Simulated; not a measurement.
# LiB+ (doublet): correlated methods under varied settings at distance B1–Li2 = 5.303 Å, part 2 of 2

Gaussian basis; the settings change from run to run. The steps go on from the part before.

## 9. CCSDT(Q)/6-31G

in.yaml reads:

```yaml
crystal:
  periodic: [false, false, false]
  atoms:
    - {symbol: B, position_ang: [0.000000, 0.000000, 0.000000]}
    - {symbol: Li, position_ang: [0.000000, 0.000000, 5.303000]}
basis:
  gaussian: {orbitals: 6-31G}
total_charge: 1
magnetization: {spin_polarized: false, initial_magnetization: 1}
hamiltonian: {xc: {name: B3LYP}}
correlation: {method: ccsdt_q, electrons: outside_noble_gas}
```

Run with:

```sh
$ dft run in.yaml --threads 1 --pin off --events-out ev --progress --plain --max-ram 2393MiB
```

Output:

```text
Functional definition: B3LYP
  name "B3LYP"
  cite "Stephens, Devlin, Chabalowski & Frisch, J. Phys. Chem. 98, 11623 (1994) doi:10.1021/j100096a001"
  cite "Becke, Phys. Rev. A 38, 3098 (1988) doi:10.1103/PhysRevA.38.3098"
  cite "Lee, Yang & Parr, Phys. Rev. B 37, 785 (1988) doi:10.1103/PhysRevB.37.785"
  cite "Vosko, Wilk & Nusair, Can. J. Phys. 58, 1200 (1980) doi:10.1139/p80-159"
  parameter a0 = 0.2
  parameter ax = 0.72
  parameter ac = 0.81
  exchange = (1 - a0 - ax)*slater_x + ax*b88_x + a0*exact_x
  correlation = (1 - ac)*vwn_rpa_c + ac*lyp_c
374 factors; integrals over basis functions are off by at most 9.9e-8 eV
mean field evaluation 1: about -868.5310 eV, gradient 1.0e1 eV
mean field evaluation 2: about -868.5276 eV, gradient 1.0e1 eV
mean field evaluation 4: about -869.0746 eV, gradient 4.3e0 eV
mean field evaluation 8: about -865.6370 eV, gradient 9.7e0 eV
mean field evaluation 16: about -869.2655 eV, gradient 1.2e-2 eV
mean field evaluation 32: about -869.2601 eV, gradient 2.4e-1 eV
mean field -869.26545675 eV, -31.9449163264 hartree, gradient 1.1e-6 eV, S^2 0.750000; 4 other end points of the search recorded, 0 dependent functions left out
mean field evaluation 64: about -864.2183 eV, gradient 2.1e-1 eV
mean field evaluation 96: about -864.1068 eV, gradient 6.3e-2 eV
2 core orbitals not correlated: weight in the atoms' cores, before any rotation towards them, 1.000 or more for the frozen orbitals, at most 0.000 for the correlated occupied ones
reference -863.98588494 eV, -31.7508956410 hartree; 2, 1 occupied and 14, 15 virtual orbitals, 374 factors
second order -0.68482202 eV of doubles, -0.10985934 eV of singles
cycle   1  -1.10374191 eV  change   -3.1e-1 eV  update   7.6e-2
cycle   2  -1.36870800 eV  change   -2.6e-1 eV  update   3.8e-2
cycle   3  -1.38329054 eV  change   -1.5e-2 eV  update   8.4e-3
cycle   4  -1.38878559 eV  change   -5.5e-3 eV  update   4.6e-3
cycle   5  -1.39013373 eV  change   -1.3e-3 eV  update   2.6e-3
cycle   6  -1.38817903 eV  change    2.0e-3 eV  update   1.6e-3
cycle   7  -1.38672362 eV  change    1.5e-3 eV  update   5.6e-4
cycle   8  -1.38648851 eV  change    2.4e-4 eV  update   3.4e-4
cycle   9  -1.38662712 eV  change   -1.4e-4 eV  update   1.5e-4
cycle  10  -1.38668551 eV  change   -5.8e-5 eV  update   5.4e-5
cycle  11  -1.38670469 eV  change   -1.9e-5 eV  update   2.6e-5
cycle  12  -1.38669561 eV  change    9.1e-6 eV  update   1.5e-5
cycle  13  -1.38668692 eV  change    8.7e-6 eV  update   1.0e-5
cycle  14  -1.38668660 eV  change    3.1e-7 eV  update   2.4e-6
cycle  15  -1.38668764 eV  change   -1.0e-6 eV  update   1.2e-6
cycle  16  -1.38668773 eV  change   -9.6e-8 eV  update   7.3e-7
cycle  17  -1.38668779 eV  change   -5.8e-8 eV  update   3.2e-7
perturbative correction 0.00000000 eV, 0.0000000000 hartree
Total energy: -865.37257273 eV, -31.8018554773 hartree
```

Run time: 2.7 s. Hardware: 1 thread of Arm Neoverse N1, shared host.

From the report: correlation -1.3867 eV; T1 0.094; largest double amplitude 0.15. The orbitals are Kohn-Sham ones, so correlation energy and T1 don't compare with those on Hartree-Fock orbitals.

## 10. CCSDT/x2c-TZVPPall

in.yaml reads:

```yaml
crystal:
  periodic: [false, false, false]
  atoms:
    - {symbol: B, position_ang: [0.000000, 0.000000, 0.000000]}
    - {symbol: Li, position_ang: [0.000000, 0.000000, 5.303000]}
basis:
  gaussian: {orbitals: x2c-TZVPPall}
total_charge: 1
magnetization: {spin_polarized: false, initial_magnetization: 1}
hamiltonian: {xc: {name: r2SCAN}}
correlation: {method: ccsdt, electrons: outside_noble_gas}
output: {forces: true}
```

Same command.

Output:

```text
Functional definition: r2SCAN
  name "r2SCAN"
  cite "Furness, Kaplan, Ning, Perdew & Sun, J. Phys. Chem. Lett. 11, 8208 (2020) doi:10.1021/acs.jpclett.0c02405"
  cite "Furness, Kaplan, Ning, Perdew & Sun, J. Phys. Chem. Lett. 11, 9248 (2020) doi:10.1021/acs.jpclett.0c03077"
  parent r2scan
  parameter k0 = 0.174
  parameter k1 = 0.065
  parameter a1 = 4.9479
  exchange = r2scan_x(k0 = k0, k1 = k1, a1 = a1)
  correlation = r2scan_c
585 factors; integrals over basis functions are off by at most 2.3e-7 eV
mean field evaluation 1: about -867.9526 eV, gradient 1.2e1 eV
mean field evaluation 2: about -867.9532 eV, gradient 1.2e1 eV
mean field evaluation 4: about -868.7743 eV, gradient 1.4e0 eV
mean field evaluation 8: about -868.7925 eV, gradient 7.2e-2 eV
mean field evaluation 16: about -868.7927 eV, gradient 4.4e-4 eV
mean field evaluation 32: about -868.6628 eV, gradient 7.9e-6 eV
mean field evaluation 64: about -868.7925 eV, gradient 8.0e-2 eV
mean field evaluation 96: about -868.4995 eV, gradient 1.3e0 eV
mean field evaluation 128: about -868.6628 eV, gradient 1.5e-3 eV
mean field -868.79266319 eV, -31.9275414833 hartree, gradient 5.2e-6 eV, S^2 0.750000; 13 other end points of the search recorded, 0 dependent functions left out
mean field evaluation 160: about -864.5057 eV, gradient 1.8e0 eV
2 core orbitals not correlated: weight in the atoms' cores, before any rotation towards them, 1.000 or more for the frozen orbitals, at most 0.000 for the correlated occupied ones
reference -864.60564250 eV, -31.7736713110 hartree; 2, 1 occupied and 46, 47 virtual orbitals, 585 factors
second order -1.24008071 eV of doubles, -0.08795890 eV of singles
cycle   1  -1.65700840 eV  change   -3.3e-1 eV  update   6.4e-2
cycle   2  -1.92236135 eV  change   -2.7e-1 eV  update   3.3e-2
cycle   3  -1.93422639 eV  change   -1.2e-2 eV  update   6.8e-3
cycle   4  -1.93917963 eV  change   -5.0e-3 eV  update   3.5e-3
cycle   5  -1.94098905 eV  change   -1.8e-3 eV  update   1.1e-3
cycle   6  -1.94036425 eV  change    6.2e-4 eV  update   5.9e-4
cycle   7  -1.93970480 eV  change    6.6e-4 eV  update   3.1e-4
cycle   8  -1.93979973 eV  change   -9.5e-5 eV  update   1.7e-4
cycle   9  -1.93995393 eV  change   -1.5e-4 eV  update   7.9e-5
cycle  10  -1.93991115 eV  change    4.3e-5 eV  update   5.5e-5
cycle  11  -1.93992461 eV  change   -1.3e-5 eV  update   3.6e-5
cycle  12  -1.93991919 eV  change    5.4e-6 eV  update   2.5e-5
cycle  13  -1.93991722 eV  change    2.0e-6 eV  update   7.7e-6
cycle  14  -1.93991966 eV  change   -2.4e-6 eV  update   3.0e-6
cycle  15  -1.93992059 eV  change   -9.4e-7 eV  update   2.7e-6
cycle  16  -1.93992095 eV  change   -3.5e-7 eV  update   1.3e-6
cycle  17  -1.93992113 eV  change   -1.8e-7 eV  update   2.1e-7
cycle  18  -1.93992120 eV  change   -7.6e-8 eV  update   1.9e-7
cycle  19  -1.93992120 eV  change   5.4e-10 eV  update   9.7e-8
cycle  20  -1.93992116 eV  change    4.0e-8 eV  update   3.3e-8
the calculation of the forces begins
mean field evaluation 192: about -864.6051 eV, gradient 8.0e0 eV
Total energy: -866.54556366 eV, -31.8449620989 hartree
Relativity: scalar
Atom 0 at     0.000000     0.000000     0.000000 Å, force     0.000000    -0.000000     0.076218 eV/Å
Atom 1 at     0.000000     0.000000     5.303000 Å, force    -0.000000     0.000000    -0.076218 eV/Å
Dipole moment:     0.000000    -0.000000     3.167481 e Å
```

It took 66 s on 1 thread of Arm Neoverse N1, shared host; peak memory 0.36 GiB.

From the report: correlation -1.9399 eV; T1 0.043; largest double amplitude 0.11. The orbitals are Kohn-Sham ones, so correlation energy and T1 don't compare with those on Hartree-Fock orbitals.

## 11. All runs side by side

 † marks a result that the program doubts.

```csv
level,correlated,functions,energy (eV),time
MP2 on ROHF/pcseg-2,all,45,-865.9163,0.66 s
CCSDT(Q)/B on ROHF/STO-3G †,outside noble gas,10,-852.6499,1.6 s
HF (UHF)/def2-SVPD,,32,-863.6470,0.39 s
HF (UHF)/def2-SVPD,,32,-863.6470,0.45 s
CCSDT(Q) on ROHF/6-31++G**,outside noble gas,38,-865.9643,3.6 s
BCCD on ROHF/def2-mTZVP,outside noble gas,27,-866.0332,1.5 s
BCCD on ROHF/cc-pVTZ,outside noble gas,60,-866.3284,6 s
CCSDT(Q)/6-31G (on B3LYP orbitals),outside noble gas,18,-865.3726,2.7 s
CCSDT/x2c-TZVPPall (on r2SCAN orbitals),outside noble gas,50,-866.5456,66 s
```

## 12. What came out

The summary covers parts 1 to 2.

| quantity | value |
| --- | --- |
| runs | 9 |
| quickest | HF (UHF)/def2-SVPD, 0.39 s |
| slowest | CCSDT/x2c-TZVPPall (on r2SCAN orbitals), 66 s |

Total energies in different bases, with other cores or another treatment of relativity can't be set against each other. CCSDT/x2c-TZVPPall (on r2SCAN orbitals) took 169 times as long as HF (UHF)/def2-SVPD; the jobs differ in more than the method.
